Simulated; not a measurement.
Problem. Mg₂Si (fluorite or antifluorite type, space group No. 225) is relaxed with plane-wave PAW PBEsol. What lattice parameters of the conventional cell result?

Solution. a = 6.326 Å.

Problem. Is it a metal or does it have a gap at this level?

Solution. A gap of 0.11 eV, indirect.

Measured, for comparison: gap (eV) 0.77 [indirect, Γ–X; temperature not stated; as given in Byungki Ryu, Sungjin Park, Eun-Ae Choi et al., Journal of the Korean Physical Society (2019), arXiv:1905.06140] against 0.11. The calculation is for a static lattice.

Space group Fm-3m (fluorite or antifluorite type). The PBEsol relaxation kept the symmetry of its start.

Potentials: the later of the program's two PAW sets.
